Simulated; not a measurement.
Results of HSE06 (PAW) for chalcopyrite AgGaSe₂.

Numerical settings: plane-wave cutoff 460 eV, 6×6×6 k mesh, Fermi–Dirac smearing 0.01 eV, no spin polarisation, scalar-relativistic PAW data made under PBE.

Cell (relaxed at this level):

```
CELL_PARAMETERS angstrom
     -3.01405     3.01405     5.53252
      3.01405    -3.01405     5.53252
      3.01405     3.01405    -5.53252
ATOMIC_POSITIONS crystal
  Ga 0.50000 0.50000 0.00000
  Ga 0.25000 0.75000 0.50000
  Ag 0.00000 0.00000 0.00000
  Ag 0.75000 0.25000 0.50000
  Se 0.87500 0.84145 0.46645
  Se 0.15855 0.62500 0.03355
  Se 0.37500 0.40855 0.53355
  Se 0.59145 0.12500 0.96645
```

Problem. What does this level give for the band gap?

Solution. 
- band gap: 1.39 eV (on the SCF k mesh)

Measured, for comparison: band gap 1.83 eV (temperature not stated, not corrected to a static lattice, direct or pseudo-direct at Γ; as tabulated in Ghosh et al. (2024), arXiv:2401.16805).

Spin–orbit coupling is not included.
